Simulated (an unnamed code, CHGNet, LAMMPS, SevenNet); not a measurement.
bcc W, surface energy (computed: mean of the (100), (110) and (111) faces)

Reference value: 3.27 J/m² (measured, temperature not stated, averaged over many facets (from liquid surface tension), our sources range from 3.27 to 3.68; as tabulated in Bhattarai et al. (2019), arXiv:1904.00263).

Task: What do MEAM library.meam-W, CHGNet-r²SCAN, SevenNet-0, SNAP W_2940_2017_2.snap, LDA, PBE, PBEsol, r²SCAN give, and how far is each from the reference?

Result: 
```
level (code)                      value (J/m²)  difference (%)
--------------------------------  ------------  --------------
MEAM library.meam-W (LAMMPS)              2.13             -35
CHGNet-r²SCAN                             2.39             -27
SevenNet-0                                4.07             +24
SNAP W_2940_2017_2.snap (LAMMPS)          2.63           -19.6
LDA (unnamed code)                              4.01             +23
PBE (unnamed code)                              3.60           +10.1
PBEsol (unnamed code)                           3.93             +20
r²SCAN (unnamed code)                           3.92           +19.9
```

The levels aren't ranked against this reference (sources at odds).

Density-functional levels without +SOC have no spin–orbit coupling. Computed faces are unreconstructed. Each level is taken at its own relaxed cell. The unnamed code's density-functional and Hartree–Fock values are scalar-relativistic unless marked +SOC, with PAW data made under PBE.

Empirical potentials (MEAM library.meam-W) are fitted to chosen data: where that held the value shown, agreement is built in, and what lay outside the fit can be far off. Machine-learned potentials (CHGNet-r²SCAN, SNAP W_2940_2017_2.snap, SevenNet-0) are trained on DFT data: even where that data holds the bulk solid, its surfaces can be far off, as CHGNet-r²SCAN's 2.39 J/m² against r²SCAN's 3.92 J/m² shows.

Differences are worked out from the printed values.

The unnamed code is an electronic-structure program.
